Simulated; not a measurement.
# AlH2Br: a spread of methods and bases

How do the results and run time of AlH2Br respond when the settings are drawn wide?

Method: the settings change from run to run; program: unnamed code, Gaussian basis.

## (1) The molecule

The structure was relaxed beforehand with B3LYP-D4 in a triple-zeta def2 set.

4 atoms, charge 0, spin multiplicity 1.

Atoms are counted from 1 here; the program's logs count them from 0.

Bond lengths: Al1–H2 1.569 Å, Al1–H3 1.569 Å, Al1–Br4 2.267 Å. Angles: H2–Al1–H3 124.8°, H2–Al1–Br4 117.6°, H3–Al1–Br4 117.6°.

## (2) HSE06/def2-mTZVPP

Set apart from the defaults: the search for lower states set to full.

in.yaml

```yaml
crystal:
  periodic: [false, false, false]
  atoms:
    - {symbol: Al, position_ang: [0.104381, 0.174329, -0.000839]}
    - {symbol: H, position_ang: [1.671188, 0.084044, 0.013675]}
    - {symbol: H, position_ang: [-0.715122, 1.512701, -0.021325]}
    - {symbol: Br, position_ang: [-1.060447, -1.771074, 0.008480]}
basis:
  gaussian: {orbitals: def2-mTZVPP}
hamiltonian: {xc: {name: HSE06}}
scf: {lower_state_search: full}
output: {forces: true}
```

Run with:

```sh
> dft run in.yaml --threads 4 --pin off --events-out ev --progress --plain --max-ram 3916MiB
```

The program printed:

```text
Functional definition: HSE06
  name "HSE06"
  cite "Heyd, Scuseria & Ernzerhof, J. Chem. Phys. 118, 8207 (2003) doi:10.1063/1.1564060"
  cite "Krukau, Vydrov, Izmaylov & Scuseria, J. Chem. Phys. 125, 224106 (2006) doi:10.1063/1.2404663"
  cite "Heyd & Scuseria, J. Chem. Phys. 120, 7274 (2004) doi:10.1063/1.1668634"
  cite "Ernzerhof & Perdew, J. Chem. Phys. 109, 3313 (1998) doi:10.1063/1.476928"
  cite "Perdew, Burke & Ernzerhof, Phys. Rev. Lett. 77, 3865 (1996) doi:10.1103/PhysRevLett.77.3865"
  parent pbe
  parameter a = 0.25
  parameter omega = 0.11/bohr
  # The whole range is PBE's own exchange, as in plane waves. The composition of these papers is wPBEh.
  exchange = pbe_x - a*pbe_x_sr(omega) + a*exact_x_sr(omega)
  correlation = pbe_c
611 factors; integrals over basis functions are off by at most 1.1e-3 eV
52 factors; integrals over basis functions are off by at most 9.9e-7 eV
mean field evaluation 1: about -76665.3316 eV, gradient 1.1e1 eV
mean field evaluation 2: about -76665.3565 eV, gradient 1.1e1 eV
mean field evaluation 4: about -76665.7389 eV, gradient 3.2e0 eV
mean field evaluation 8: about -76665.7559 eV, gradient 5.9e-2 eV
mean field evaluation 16: about -76665.7559 eV, gradient 2.0e-5 eV
mean field -76665.75593137 eV, -2817.4145645619 hartree, gradient 2.0e-5 eV, S^2 0.000000; 0 other end points of the search recorded, 0 dependent functions left out
the calculation of the forces begins
reference -76665.75596956 eV, -2817.4145659657 hartree; 25, 25 occupied and 43, 43 virtual orbitals, 611 factors
Total energy: -76665.75596956 eV, -2817.4145659657 hartree
Atom 0 at     0.104381     0.174329    -0.000839 Å, force    -0.065599    -0.109558     0.000525 eV/Å
Atom 1 at     1.671188     0.084044     0.013675 Å, force     0.089530    -0.016314     0.000941 eV/Å
Atom 2 at    -0.715122     1.512701    -0.021325 Å, force    -0.056661     0.071209    -0.001204 eV/Å
Atom 3 at    -1.060447    -1.771074     0.008480 Å, force     0.032730     0.054663    -0.000262 eV/Å
Dipole moment:     0.170203     0.284260    -0.001361 e Å
```

Run time: 0.65 s. Hardware: 4 threads of Arm Neoverse V2, shared host.

Largest force 0.128 eV/Å, dipole 1.59 D.

## (3) B97M-V/cc-pVTZ-DK

Set apart from the defaults: charge -1, multiplicity 2, atoms shaken by 0.03 Å, density fitting with def2-universal-jkfit.

in.yaml

```yaml
crystal:
  periodic: [false, false, false]
  atoms:
    - {symbol: Al, position_ang: [0.115086, 0.140489, -0.071534]}
    - {symbol: H, position_ang: [1.642854, 0.107524, 0.037909]}
    - {symbol: H, position_ang: [-0.674638, 1.541672, -0.060077]}
    - {symbol: Br, position_ang: [-1.068378, -1.831646, 0.046604]}
basis:
  gaussian: {orbitals: cc-pVTZ-DK, fitting: {mean_field: def2-universal-jkfit}}
total_charge: -1
magnetization: {spin_polarized: true, initial_magnetization: 1}
hamiltonian: {xc: {name: B97M-V}}
output: {forces: true}
```

Launched as before.

The program printed:

```text
Functional definition: B97M-V
  name "B97M-V"
  cite "Mardirossian & Head-Gordon, J. Chem. Phys. 142, 074111 (2015) doi:10.1063/1.4907719"
  cite "Becke, J. Chem. Phys. 107, 8554 (1997) doi:10.1063/1.475007"
  cite "Vydrov & Van Voorhis, J. Chem. Phys. 133, 244103 (2010) doi:10.1063/1.3521275"
  # Of w^i u^j: cxij and so on, Table III.
  parameter cx00 = 1.000
  parameter cx01 = 1.308
  parameter cx02 = 1.901
  parameter cx10 = 0.416
  parameter cx11 = 3.070
  parameter css00 = 1.000
  parameter css02 = -1.855
  parameter css10 = -5.668
  parameter css32 = -20.497
  parameter css42 = -20.364
  parameter cos00 = 1.000
  parameter cos01 = 1.573
  parameter cos03 = -6.298
  parameter cos10 = 2.535
  parameter cos32 = -6.427
  parameter b = 6.0
  parameter c = 0.01
  gx(w, u) = cx00 + cx01*u + cx02*u^2 + (cx10 + cx11*u)*w
  gss(w, u) = css00 + css02*u^2 + css10*w + (css32*w^3 + css42*w^4)*u^2
  gos(w, u) = cos00 + cos01*u + cos03*u^3 + cos10*w + cos32*w^3*u^2
  exchange = spin_sum(e_x_unif_s*gx(b97_w, b97_u_x))
  correlation = spin_sum(e_c_pw_mod_same_spin*gss(b97_w, b97_u_same))
      + integral(e_c_pw_mod_opposite_spin*gos(b97_w_opposite, b97_u_opposite)) + vv10(b, c)
430 factors; integrals over basis functions are off by at most 1.2e0 eV
mean field evaluation 1: about -77543.5487 eV, gradient 1.9e1 eV
mean field evaluation 2: about -77543.2215 eV, gradient 2.2e1 eV
mean field evaluation 4: about -77545.7932 eV, gradient 5.2e-1 eV
mean field evaluation 8: about -77545.7961 eV, gradient 1.2e-2 eV
mean field evaluation 16: about -77544.1809 eV, gradient 3.5e0 eV
mean field -77545.79609368 eV, -2849.7554440141 hartree, gradient 6.0e-5 eV, S^2 0.754584; 0 other end points of the search recorded, 0 dependent functions left out
the calculation of the forces begins
reference -77545.79614712 eV, -2849.7554459782 hartree; 26, 25 occupied and 79, 80 virtual orbitals, 430 factors
Total energy: -77545.79614712 eV, -2849.7554459782 hartree
Relativity: scalar
Atom 0 at     0.115086     0.140489    -0.071534 Å, force    -0.411035     0.944795    -0.478680 eV/Å
Atom 1 at     1.642854     0.107524     0.037909 Å, force     0.899031    -0.188645     0.209347 eV/Å
Atom 2 at    -0.674638     1.541672    -0.060077 Å, force    -0.115543    -0.161723     0.132018 eV/Å
Atom 3 at    -1.068378    -1.831646     0.046604 Å, force    -0.372453    -0.594426     0.137315 eV/Å
Dipole moment:    -0.559955    -0.992388     0.103594 e Å
```

Run time: 3.6 s. Hardware: 4 threads of Arm Neoverse V2, shared host.

Largest force 1.136 eV/Å, ⟨S²⟩ 0.755.

## (4) r2SCAN0/6-31G*

Set apart from the defaults: atoms shaken by 0.08 Å, a point charge of 0.50 e beside it.

in.yaml

```yaml
crystal:
  periodic: [false, false, false]
  atoms:
    - {symbol: Al, position_ang: [0.094065, 0.189534, 0.037131]}
    - {symbol: H, position_ang: [1.747412, 0.051105, -0.012761]}
    - {symbol: H, position_ang: [-0.643860, 1.570266, -0.110073]}
    - {symbol: Br, position_ang: [-1.111347, -1.837521, 0.016415]}
basis:
  gaussian: {orbitals: "6-31G*", point_charges: [{charge: 0.50, position_ang: [4.807, -0.936, 0.319]}]}
hamiltonian: {xc: {name: r2SCAN0}}
scf: {omitted_lower_state_checks: [starts]}
```

Same command.

The program printed:

```text
Functional definition: r2SCAN0
  name "r2SCAN0"
  cite "Bursch, Neugebauer, Ehlert & Grimme, J. Chem. Phys. 156, 134105 (2022) doi:10.1063/5.0086040"
  cite "Furness, Kaplan, Ning, Perdew & Sun, J. Phys. Chem. Lett. 11, 8208 (2020) doi:10.1021/acs.jpclett.0c02405"
  cite "Furness, Kaplan, Ning, Perdew & Sun, J. Phys. Chem. Lett. 11, 9248 (2020) doi:10.1021/acs.jpclett.0c03077"
  parent r2scan
  parameter a = 0.25
  parameter k0 = 0.174
  parameter k1 = 0.065
  parameter a1 = 4.9479
  exchange = (1 - a)*r2scan_x(k0 = k0, k1 = k1, a1 = a1) + a*exact_x
  correlation = r2scan_c
these checks for a lower state are left out or cut short: starts
560 factors; integrals over basis functions are off by at most 7.2e-4 eV
mean field evaluation 1: about -76666.5653 eV, gradient 1.0e1 eV
mean field evaluation 2: about -76666.7218 eV, gradient 9.1e0 eV
mean field evaluation 4: about -76666.9352 eV, gradient 1.4e-1 eV
mean field evaluation 8: about -76666.9385 eV, gradient 9.6e-3 eV
mean field -76666.93846269 eV, -2817.4580217865 hartree, gradient 5.2e-5 eV, S^2 0.000000; 0 other end points of the search recorded, 0 dependent functions left out
reference -76666.93847183 eV, -2817.4580221225 hartree; 25, 25 occupied and 33, 33 virtual orbitals, 560 factors
Total energy: -76666.93847183 eV, -2817.4580221225 hartree
Checks for a lower state left out: starts
```

It took 0.85 s on 4 threads of Arm Neoverse V2, shared host.

## (5) revPBE0/cc-pVDZ

Options: finite nuclei, a point charge of 1.00 e beside it, D4 dispersion.

in.yaml

```yaml
crystal:
  periodic: [false, false, false]
  atoms:
    - {symbol: Al, position_ang: [0.104381, 0.174329, -0.000839]}
    - {symbol: H, position_ang: [1.671188, 0.084044, 0.013675]}
    - {symbol: H, position_ang: [-0.715122, 1.512701, -0.021325]}
    - {symbol: Br, position_ang: [-1.060447, -1.771074, 0.008480]}
basis:
  gaussian: {orbitals: cc-pVDZ, nuclear_model: gaussian, point_charges: [{charge: 1.00, position_ang: [6.606, 0.991, -0.484]}]}
hamiltonian: {xc: {name: revPBE0}, dispersion: d4}
output: {forces: true}
```

Same command.

The program printed:

```text
Functional definition: revPBE0
  name "revPBE0"
  cite "Zhang & Yang, Phys. Rev. Lett. 80, 890 (1998) doi:10.1103/PhysRevLett.80.890"
  cite "Adamo & Barone, J. Chem. Phys. 110, 6158 (1999) doi:10.1063/1.478522"
  cite "Perdew, Burke & Ernzerhof, Phys. Rev. Lett. 77, 3865 (1996) doi:10.1103/PhysRevLett.77.3865"
  parameter a = 0.25
  parameter kappa = 1.245
  parameter beta = 0.06672455060314922
  exchange = (1 - a)*pbe_x(kappa = kappa, mu = beta*pi^2/3) + a*exact_x
  correlation = pbe_c(beta = beta)
581 factors; integrals over basis functions are off by at most 9.7e-4 eV
mean field evaluation 1: about -76669.5010 eV, gradient 1.0e1 eV
mean field evaluation 2: about -76669.7650 eV, gradient 6.0e0 eV
mean field evaluation 4: about -76669.8680 eV, gradient 2.3e-1 eV
mean field evaluation 8: about -76669.8866 eV, gradient 1.2e-2 eV
mean field -76669.88657080 eV, -2817.5663627611 hartree, gradient 3.2e-5 eV, S^2 0.000000; 0 other end points of the search recorded, 0 dependent functions left out
the calculation of the forces begins
reference -76669.88660370 eV, -2817.5663639702 hartree; 25, 25 occupied and 30, 30 virtual orbitals, 581 factors
Total energy: -76670.02156578 eV, -2817.5713237353 hartree
Atom 0 at     0.104381     0.174329    -0.000839 Å, force    -0.373925    -0.068686     0.020076 eV/Å
Atom 1 at     1.671188     0.084044     0.013675 Å, force     0.401975    -0.007336    -0.012750 eV/Å
Atom 2 at    -0.715122     1.512701    -0.021325 Å, force    -0.030270     0.197759    -0.007590 eV/Å
Atom 3 at    -1.060447    -1.771074     0.008480 Å, force     0.018860    -0.109302    -0.003484 eV/Å
Dipole moment:    -0.001418     0.183880     0.005353 e Å
```

It took 0.5 s on 4 threads of Arm Neoverse V2, shared host.

Largest force 0.402 eV/Å, dipole 0.88 D.

## (6) The runs in one table

```tsv
level	charge	multiplicity	geometry	functions	energy (eV)	time
HSE06/def2-mTZVPP	0	1	relaxed	68	-76665.756	0.65 s
B97M-V/cc-pVTZ-DK	-1	2	shaken	105	-77545.796	3.6 s
r2SCAN0/6-31G*	0	1	shaken, point charge	58	-76666.938	0.85 s
revPBE0/cc-pVDZ	0	1	relaxed, point charge	55	-76670.022	0.5 s
```

## (7) Outcome

| quantity | value |
| --- | --- |
| runs | 4 |
| quickest | revPBE0/cc-pVDZ, 0.5 s |
| slowest | B97M-V/cc-pVTZ-DK, 3.6 s |

In words: The runs differ in state or geometry as well as level, so their energies can't be set against each other. B97M-V/cc-pVTZ-DK took 7 times as long as revPBE0/cc-pVDZ. The jobs differ in tasks and options as well as level. At the B3LYP-D4/def2-TZVP geometry and in the same state, the sound runs without point charges leave forces up to 0.13 eV/Å (HSE06/def2-mTZVPP).
